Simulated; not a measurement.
# BeBH (triplet): correlated methods under varied settings at scale of all distances = 1.000

Aim: run BeBH (triplet) at one geometry under a spread of methods and options, and see what each costs and gives.

Method: the settings change from run to run; program: unnamed code, Gaussian basis.

27 further runs of the same task are left out: 9 for a known fault of the program, 10 that didn't finish, 8 set aside as unsound or not needed. Runs told in other sessions of the task aren't counted.

## Step 1: The geometry

The geometry derives from a PBE0/def2-TZVP stationary point (not a proven minimum). All distances are scaled together.

3 atoms, charge 0, spin multiplicity 3.

Atoms are counted from 1 here; the program's logs count them from 0.

Bond lengths: B1–Be2 1.813 Å, B1–H3 1.189 Å. Angles: Be2–B1–H3 180.0°.

## Step 2: MRCISD+Q(relaxed)(2,3)/cc-pVDZ

The input, in.yaml:

```yaml
crystal:
  periodic: [false, false, false]
  atoms:
    - {symbol: B, position_ang: [0.000000, 0.000000, 0.207806]}
    - {symbol: Be, position_ang: [0.000000, 0.000000, -1.605007]}
    - {symbol: H, position_ang: [0.000000, 0.000000, 1.397201]}
basis:
  gaussian: {orbitals: cc-pVDZ}
magnetization: {spin_polarized: false, initial_magnetization: 2}
correlation: {method: fic_mrcisd_q_relaxed, electrons: outside_noble_gas, active_space: {window: {electrons: 2, orbitals: 3}}}
```

Run with:

```bash
$ dft run in.yaml --threads 1 --pin off --events-out ev --progress --plain --max-ram 2393MiB
```

Standard output:

```text
Functional definition: HF
  name "HF"
  cite "Fock, Z. Phys. 61, 126 (1930) doi:10.1007/BF01340294"
  parent pbe
  exchange = exact_x
  correlation = 0
307 factors; integrals over basis functions are off by at most 1.1e-3 eV
mean field evaluation 1: about -1080.6364 eV, gradient 9.0e0 eV
mean field evaluation 2: about -1080.6672 eV, gradient 9.0e0 eV
mean field evaluation 4: about -1082.0140 eV, gradient 1.1e0 eV
mean field evaluation 8: about -1082.0337 eV, gradient 3.2e-3 eV
mean field evaluation 16: about -1082.0337 eV, gradient 4.0e-2 eV
mean field -1082.03371044 eV, -39.7640054300 hartree, gradient 9.3e-7 eV, S^2 2.000000; 2 other end points of the search recorded, 0 dependent functions left out
reference -1082.03371044 eV, -39.7640054300 hartree; 6, 4 occupied and 27, 29 virtual orbitals, 307 factors
state -1082.03371044 eV, -39.7640054300 hartree
contracted CI cycle   1: correlation 0.00000000 eV, 0.0000000000 hartree, residual 1.14e1 eV
contracted CI cycle   2: correlation -2.59212314 eV, -0.0952587685 hartree, residual 1.65e0 eV
contracted CI cycle   3: correlation -2.66843414 eV, -0.0980631461 hartree, residual 5.24e-1 eV
contracted CI cycle   4: correlation -2.67645302 eV, -0.0983578341 hartree, residual 1.81e-1 eV
contracted CI cycle   5: correlation -2.67734395 eV, -0.0983905754 hartree, residual 5.83e-2 eV
contracted CI cycle   6: correlation -2.67743462 eV, -0.0983939074 hartree, residual 1.93e-2 eV
contracted CI cycle   7: correlation -2.67744470 eV, -0.0983942780 hartree, residual 6.55e-3 eV
contracted CI cycle   8: correlation -2.67744593 eV, -0.0983943232 hartree, residual 2.18e-3 eV
contracted CI cycle   9: correlation -2.67744606 eV, -0.0983943278 hartree, residual 6.91e-4 eV
state -1082.03371044 eV, -39.7640054300 hartree; corrected -1084.90551598 eV, -39.8695423370 hartree
WARN: 1 active orbitals are nearly empty or full. The corrections depend on them more than the energy does, and are more stable in an active space without them
Total energy: -1084.90551598 eV, -39.8695423370 hartree
```

It took 0.54 s on 1 thread of Arm Neoverse V1, shared host.

From the report: 2 determinants; active occupations 1.00, 1.00, 0.00. The report marks this result as in doubt.

## Step 3: NEVPT4(SD)(2,3)/6-31G*

The input, in.yaml:

```yaml
crystal:
  periodic: [false, false, false]
  atoms:
    - {symbol: B, position_ang: [0.000000, 0.000000, 0.207806]}
    - {symbol: Be, position_ang: [0.000000, 0.000000, -1.605007]}
    - {symbol: H, position_ang: [0.000000, 0.000000, 1.397201]}
basis:
  gaussian: {orbitals: "6-31G*"}
magnetization: {spin_polarized: false, initial_magnetization: 2}
correlation: {method: fic_nevpt4_sd, electrons: valence, active_space: {window: {electrons: 2, orbitals: 3}}}
scf: {lower_state_search: off}
```

Launched as before.

Standard output:

```text
Functional definition: HF
  name "HF"
  cite "Fock, Z. Phys. 61, 126 (1930) doi:10.1007/BF01340294"
  parent pbe
  exchange = exact_x
  correlation = 0
these checks for a lower state are left out or cut short: stability, starts, cluster_reference, orbital_swaps, neighbouring_geometries, increment
314 factors; integrals over basis functions are off by at most 5.4e-4 eV
mean field evaluation 1: about -1080.4660 eV, gradient 9.3e0 eV
mean field evaluation 2: about -1080.4690 eV, gradient 9.3e0 eV
mean field evaluation 4: about -1081.8226 eV, gradient 1.2e0 eV
mean field evaluation 8: about -1081.8458 eV, gradient 1.1e-3 eV
mean field -1081.84583962 eV, -39.7571013045 hartree, gradient 4.6e-6 eV, S^2 2.000000; 0 other end points of the search recorded, 0 dependent functions left out
reference -1081.84583962 eV, -39.7571013045 hartree; 6, 4 occupied and 26, 28 virtual orbitals, 314 factors
state -1081.84583962 eV, -39.7571013045 hartree
state -1081.84583962 eV, -39.7571013045 hartree; corrected -1084.46737823 eV, -39.8534410716 hartree
WARN: 1 active orbitals are nearly empty or full. The corrections depend on them more than the energy does, and are more stable in an active space without them
Total energy: -1084.46737823 eV, -39.8534410716 hartree
Checks for a lower state left out: stability, starts, cluster_reference, orbital_swaps, neighbouring_geometries, increment
```

Wall time 0.39 s (1 thread of Arm Neoverse V1, shared host).

From the report: 2 determinants; active occupations 1.00, 1.00, 0.00. The report marks this result as in doubt.

## Step 4: NEVPT4(SD)(4,7)/cc-pVDZ

The input, in.yaml:

```yaml
crystal:
  periodic: [false, false, false]
  atoms:
    - {symbol: B, position_ang: [0.000000, 0.000000, 0.207806]}
    - {symbol: Be, position_ang: [0.000000, 0.000000, -1.605007]}
    - {symbol: H, position_ang: [0.000000, 0.000000, 1.397201]}
basis:
  gaussian: {orbitals: cc-pVDZ}
magnetization: {spin_polarized: false, initial_magnetization: 2}
correlation: {method: fic_nevpt4_sd, electrons: valence, active_space: {window: {electrons: 4, orbitals: 7}, states: [{multiplicity: 3, weights: [0.5, 1, 0.5]}, {multiplicity: 5, weights: [1]}]}}
```

The command is unchanged.

Standard output:

```text
Functional definition: HF
  name "HF"
  cite "Fock, Z. Phys. 61, 126 (1930) doi:10.1007/BF01340294"
  parent pbe
  exchange = exact_x
  correlation = 0
570 factors; integrals over basis functions are off by at most 1.6e-7 eV
mean field evaluation 1: about -1080.6423 eV, gradient 9.0e0 eV
mean field evaluation 2: about -1080.6690 eV, gradient 9.0e0 eV
mean field evaluation 4: about -1082.0138 eV, gradient 1.1e0 eV
mean field evaluation 8: about -1082.0337 eV, gradient 2.8e-3 eV
mean field evaluation 16: about -1082.0337 eV, gradient 3.0e-2 eV
mean field -1082.03373684 eV, -39.7640064001 hartree, gradient 3.0e-6 eV, S^2 2.000000; 2 other end points of the search recorded, 0 dependent functions left out
reference -1082.03373684 eV, -39.7640064001 hartree; 6, 4 occupied and 27, 29 virtual orbitals, 570 factors
state -1082.68538982 eV, -39.7879542053 hartree
state -1082.68538982 eV, -39.7879542053 hartree
state -1081.79215351 eV, -39.7551283763 hartree
state -1082.68538982 eV, -39.7879542053 hartree; corrected -1084.85168254 eV, -39.8675639946 hartree
state -1082.68538982 eV, -39.7879542053 hartree; corrected -1084.85168254 eV, -39.8675639945 hartree
state -1081.79215351 eV, -39.7551283763 hartree; corrected -1084.10323926 eV, -39.8400592112 hartree
state -1080.04835353 eV, -39.6910449092 hartree
state -1080.04835353 eV, -39.6910449092 hartree; corrected -1081.98898800 eV, -39.7623619107 hartree
an earlier search ended where averaged states of different weights were degenerate, so these states were given the mean of their weights and the orbitals were optimised with it
Total energy: -1083.77271048 eV, -39.8279125027 hartree
```

It took 2.4 s on 1 thread of Arm Neoverse V1, shared host.

From the report: 108 determinants; active occupations (of the averaged states) 1.62, 0.85, 0.74, 0.74, 0.02, 0.02, 0.01.

## Step 5: BCCD(T) on ROHF/cc-pVDZ

The input, in.yaml:

```yaml
crystal:
  periodic: [false, false, false]
  atoms:
    - {symbol: B, position_ang: [0.000000, 0.000000, 0.207806]}
    - {symbol: Be, position_ang: [0.000000, 0.000000, -1.605007]}
    - {symbol: H, position_ang: [0.000000, 0.000000, 1.397201]}
basis:
  gaussian: {orbitals: cc-pVDZ}
magnetization: {spin_polarized: false, initial_magnetization: 2}
correlation: {method: bccd_t, electrons: valence}
scf: {lower_state_search: off}
output: {forces: true}
```

Launched as before.

Standard output:

```text
Functional definition: HF
  name "HF"
  cite "Fock, Z. Phys. 61, 126 (1930) doi:10.1007/BF01340294"
  parent pbe
  exchange = exact_x
  correlation = 0
these checks for a lower state are left out or cut short: starts, cluster_reference, orbital_swaps, neighbouring_geometries, increment
307 factors; integrals over basis functions are off by at most 1.1e-3 eV
mean field evaluation 1: about -1080.6364 eV, gradient 9.0e0 eV
mean field evaluation 2: about -1080.6672 eV, gradient 9.0e0 eV
mean field evaluation 4: about -1082.0140 eV, gradient 1.1e0 eV
mean field evaluation 8: about -1082.0337 eV, gradient 3.2e-3 eV
mean field -1082.03371044 eV, -39.7640054300 hartree, gradient 9.3e-7 eV, S^2 2.000000; 0 other end points of the search recorded, 0 dependent functions left out
1 core orbitals not correlated: weight in the atoms' cores, before any rotation towards them, 1.000 or more for the frozen orbitals, at most 0.000 for the correlated occupied ones
reference -1082.03371044 eV, -39.7640054300 hartree; 5, 3 occupied and 27, 29 virtual orbitals, 307 factors
second order -2.09697819 eV of doubles, -0.04398062 eV of singles
cycle   1  -2.60551579 eV  change   -4.6e-1 eV  update   5.6e-2
cycle   2  -2.78452630 eV  change   -1.8e-1 eV  update   2.4e-2
cycle   3  -2.79577639 eV  change   -1.1e-2 eV  update   8.5e-3
cycle   4  -2.79705090 eV  change   -1.3e-3 eV  update   2.6e-3
cycle   5  -2.79632019 eV  change    7.3e-4 eV  update   1.0e-3
cycle   6  -2.79609577 eV  change    2.2e-4 eV  update   4.4e-4
cycle   7  -2.79628466 eV  change   -1.9e-4 eV  update   1.7e-4
cycle   8  -2.79625230 eV  change    3.2e-5 eV  update   7.7e-5
cycle   9  -2.79622166 eV  change    3.1e-5 eV  update   3.4e-5
cycle  10  -2.79624202 eV  change   -2.0e-5 eV  update   9.8e-6
cycle  11  -2.79624252 eV  change   -5.1e-7 eV  update   3.0e-6
cycle  12  -2.79624210 eV  change    4.3e-7 eV  update   1.1e-6
cycle  13  -2.79624121 eV  change    8.8e-7 eV  update   4.3e-7
perturbative correction -0.06812830 eV, -0.0025036688 hartree
the calculation of the forces begins
Total energy: -1084.89807996 eV, -39.8692690681 hartree
Atom 0 at     0.000000     0.000000     0.207806 Å, force     0.000000    -0.000000    -0.136738 eV/Å
Atom 1 at     0.000000     0.000000    -1.605007 Å, force    -0.000000    -0.000000    -0.243604 eV/Å
Atom 2 at     0.000000     0.000000     1.397201 Å, force     0.000000     0.000000     0.380343 eV/Å
Dipole moment:     0.000000    -0.000000     0.205113 e Å
Checks for a lower state left out: starts, cluster_reference, orbital_swaps, neighbouring_geometries, increment
```

Run time: 1.5 s. Hardware: 1 thread of Arm Neoverse V1, shared host.

From the report: correlation -2.8644 eV; largest double amplitude 0.05.

## Step 6: CCSDT(Q)/B on ROHF/cc-pVDZ

Changes to in.yaml since step 5:

```diff
@@ -9,4 +9,4 @@
 magnetization: {spin_polarized: false, initial_magnetization: 2}
-correlation: {method: bccd_t, electrons: valence}
-scf: {lower_state_search: off}
+correlation: {method: ccsdt_q_b, electrons: valence}
+accuracy: high
 output: {forces: true}
```

Launched as before.

Standard output:

```text
Functional definition: HF
  name "HF"
  cite "Fock, Z. Phys. 61, 126 (1930) doi:10.1007/BF01340294"
  parent pbe
  exchange = exact_x
  correlation = 0
634 factors; integrals over basis functions are off by at most 3.3e-9 eV
mean field evaluation 1: about -1080.6423 eV, gradient 9.0e0 eV
mean field evaluation 2: about -1080.6690 eV, gradient 9.0e0 eV
mean field evaluation 4: about -1082.0138 eV, gradient 1.1e0 eV
mean field evaluation 8: about -1082.0337 eV, gradient 2.8e-3 eV
mean field evaluation 16: about -1081.7609 eV, gradient 3.7e0 eV
mean field evaluation 32: about -1081.9350 eV, gradient 3.0e0 eV
mean field evaluation 64: about -1082.0337 eV, gradient 3.3e-2 eV
mean field -1082.03373686 eV, -39.7640064006 hartree, gradient 1.6e-8 eV, S^2 2.000000; 3 other end points of the search recorded, 0 dependent functions left out
mean field evaluation 96: about -1081.1115 eV, gradient 4.2e0 eV
determinant -1082.03373686 eV, -39.7640064006 hartree, with singles and doubles -1084.82953434 eV, -39.8667500631 hartree
determinant -1080.67524051 eV, -39.7140825807 hartree, with singles and doubles -1083.97818213 eV, -39.8354634467 hartree
1 core orbitals not correlated: weight in the atoms' cores, before any rotation towards them, 1.000 or more for the frozen orbitals, at most 0.000 for the correlated occupied ones
reference -1082.03373686 eV, -39.7640064006 hartree; 5, 3 occupied and 27, 29 virtual orbitals, 634 factors
second order -2.09699715 eV of doubles, -0.04398030 eV of singles
cycle   1  -2.59756100 eV  change   -4.6e-1 eV  update   5.9e-2
cycle   2  -2.85954871 eV  change   -2.6e-1 eV  update   2.9e-2
cycle   3  -2.88116012 eV  change   -2.2e-2 eV  update   1.1e-2
cycle   4  -2.88753925 eV  change   -6.4e-3 eV  update   4.6e-3
cycle   5  -2.88668165 eV  change    8.6e-4 eV  update   1.9e-3
cycle   6  -2.88625739 eV  change    4.2e-4 eV  update   8.1e-4
cycle   7  -2.88671089 eV  change   -4.5e-4 eV  update   4.0e-4
cycle   8  -2.88685355 eV  change   -1.4e-4 eV  update   2.0e-4
cycle   9  -2.88674013 eV  change    1.1e-4 eV  update   1.1e-4
cycle  10  -2.88670639 eV  change    3.4e-5 eV  update   5.5e-5
cycle  11  -2.88674506 eV  change   -3.9e-5 eV  update   2.4e-5
cycle  12  -2.88675026 eV  change   -5.2e-6 eV  update   1.1e-5
cycle  13  -2.88675243 eV  change   -2.2e-6 eV  update   5.7e-6
cycle  14  -2.88674790 eV  change    4.5e-6 eV  update   2.8e-6
cycle  15  -2.88674647 eV  change    1.4e-6 eV  update   1.2e-6
cycle  16  -2.88674648 eV  change   -1.3e-8 eV  update   4.8e-7
cycle  17  -2.88674655 eV  change   -7.6e-8 eV  update   2.2e-7
cycle  18  -2.88674662 eV  change   -6.2e-8 eV  update   1.0e-7
cycle  19  -2.88674660 eV  change    2.0e-8 eV  update   4.7e-8
cycle  20  -2.88674657 eV  change    2.7e-8 eV  update   2.5e-8
cycle  21  -2.88674656 eV  change    1.2e-8 eV  update   2.1e-8
cycle  22  -2.88674655 eV  change    9.7e-9 eV  update   1.1e-8
cycle  23  -2.88674654 eV  change    3.6e-9 eV  update   4.5e-9
cycle  24  -2.88674654 eV  change   4.7e-10 eV  update   2.0e-9
cycle  25  -2.88674654 eV  change  -3.6e-10 eV  update  8.9e-10
perturbative correction -0.00253686 eV, -0.0000932278 hartree
the calculation of the forces begins
Total energy: -1084.92302026 eV, -39.8701856073 hartree
Atom 0 at     0.000000     0.000000     0.207806 Å, force     0.000000     0.000000    -0.130475 eV/Å
Atom 1 at     0.000000     0.000000    -1.605007 Å, force    -0.000000    -0.000000    -0.261798 eV/Å
Atom 2 at     0.000000     0.000000     1.397201 Å, force     0.000000    -0.000000     0.392274 eV/Å
Dipole moment:     0.000000    -0.000000     0.207488 e Å
```

Run time: 82 s. Hardware: 1 thread of Arm Neoverse V1, shared host; peak memory 1.1 GiB.

From the report: correlation -2.8893 eV; T1 0.018; largest double amplitude 0.06.

## Step 7: The runs in one table

Where basis and cores are those of an earlier FCI/cc-pVDZ run (-1084.8961 eV), and the records show the same count of frozen orbitals and kind of state, the miss against it is given; a blank cell means that this couldn't be shown. † marks a result that the program doubts.

```
                                           level         correlated  functions  energy (eV)  from FCI (meV)    time
                MRCISD+Q(relaxed)(2,3)/cc-pVDZ †  outside noble gas         33   -1084.9055            -9.4  0.54 s
                        NEVPT4(SD)(2,3)/6-31G* †            valence         32   -1084.4674                  0.39 s
NEVPT4(SD)(4,7)/cc-pVDZ (mean of several states)            valence         33   -1083.7727                   2.4 s
                         BCCD(T) on ROHF/cc-pVDZ            valence         33   -1084.8981                   1.5 s
                      CCSDT(Q)/B on ROHF/cc-pVDZ            valence         33   -1084.9230                    82 s
```

## Step 8: What came out

| quantity | value |
| --- | --- |
| runs | 5 |
| quickest | NEVPT4(SD)(2,3)/6-31G* †, 0.39 s |
| slowest | CCSDT(Q)/B on ROHF/cc-pVDZ, 82 s |

Total energies in different bases, with other cores or another treatment of relativity can't be set against each other. CCSDT(Q)/B on ROHF/cc-pVDZ took 210 times as long as NEVPT4(SD)(2,3)/6-31G* †; the jobs differ in more than the method.
